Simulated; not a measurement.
**What sets the N vacancy content of Hf$_{3}$N$_{2}$**

Computed with DFT PBE, scalar-relativistic, plane waves, PAW.

Cutoff 420 eV; k points 6×6×5 on the computed 19-atom cell (Γ-centred); Gaussian smearing, width 0.10 eV; no spin polarisation.

The ordered crystal (R-3m, 14.05 Å³/atom, no gap on the mesh), relaxed at this level:

```cif
data_structure
_symmetry_space_group_name_H-M 'R-3m:H'
_symmetry_Int_Tables_number 166
_cell_length_a 3.2255
_cell_length_b 3.2255
_cell_length_c 23.3869
_cell_angle_alpha 90.000
_cell_angle_beta 90.000
_cell_angle_gamma 120.000
_cell_volume 210.72
loop_
_atom_site_label
_atom_site_type_symbol
_atom_site_symmetry_multiplicity
_atom_site_Wyckoff_symbol
_atom_site_fract_x
_atom_site_fract_y
_atom_site_fract_z
_atom_site_occupancy
Hf1 Hf 6 c 0.00000 0.00000 0.77929 1
Hf2 Hf 3 a 0.00000 0.00000 0.00000 1
N1 N 6 c 0.66667 0.33333 0.94483 1
```

The crystal stands on its own mesh of 12×12×12. The changed cells were relaxed on coarser meshes and computed once more on meshes like the one named, which can leave forces up to 0.25 eV/Å.

The crystal forms from the elements' standard states with -1.407 eV/atom, or -3.52 eV per N. From a supercell of 20 atoms neutral N atoms were removed at random and the cells relaxed:

```json
{"N removed": "1", "energy a vacancy, N-rich (eV)": "3.47", "volume / perfect": "1.000", "gap on mesh (eV)": "0.00"}
{"N removed": "2", "energy a vacancy, N-rich (eV)": "3.52", "volume / perfect": "0.999", "gap on mesh (eV)": "0.00"}
{"N removed": "3", "energy a vacancy, N-rich (eV)": "3.56", "volume / perfect": "0.999", "gap on mesh (eV)": "0.00"}
```

Problem. Over what range can the formation energy of the neutral N vacancy move?

Solution. With k vacancies in the cell, E_v = [E(defect cell) − E(perfect cell)]/k + μ(N). With μ counted from the standard state, the compound is stable against the two elements for -3.52 eV ≤ Δμ ≤ 0, so for the most dilute cell E_v runs from 3.47 eV (N-rich) to 3.47 − 3.52 = -0.05 eV (Hf-rich). At 1000 K the site fraction 1/[1 + exp(E_v/k_BT)] spans 3e-18 to 0.63, the upper figure beyond the dilute limit. Other phases of the two elements can narrow the range. Vacancies of Hf, antisites and interstitials weren't computed and can be far cheaper. Even the most dilute cell lacks 12.5 % of its N, far from an isolated defect.

Problem. Turn Δμ into temperature and pressure of N₂.

Solution. For an ideal gas Δμ = ½[H(T) − H(0) − T S(T)] + ½ k_BT ln(p/1 bar), with H(298 K) − H(0) = 8.7 kJ/mol, S(298 K) = 191.6 J/(mol K) and a constant C_p = 29.1 J/(mol K):
```csv
T (K),p (bar),Δμ (eV),E_v (eV),site fraction
800,1,-0.79,2.68,1e-17
800,1e-10,-1.59,1.89,1e-12
800,1e-20,-2.38,1.09,1e-7
1200,1,-1.26,2.21,5e-10
1200,1e-10,-2.45,1.02,5e-5
1200,1e-20,-3.64,-0.17,decomposes
```

Below Δμ = -3.52 eV the compound isn't stable against Hf and gas. The solid's vibrations, the molecule's zero-point energy, charged vacancies (often cheaper in a gapped crystal) and the functional's error for N₂ are left out.


A cell with an odd number of electrons, run without spin, has no gap by construction; a spin-polarised state may open one and lie lower.

Spin-orbit coupling is left out, which matters for the bands of heavy elements.

Cost: 6 runs of about 40 core-minutes in all (earlier runs that led there not counted), on Intel Xeon 6975P-C (Granite Rapids) (shared hosts).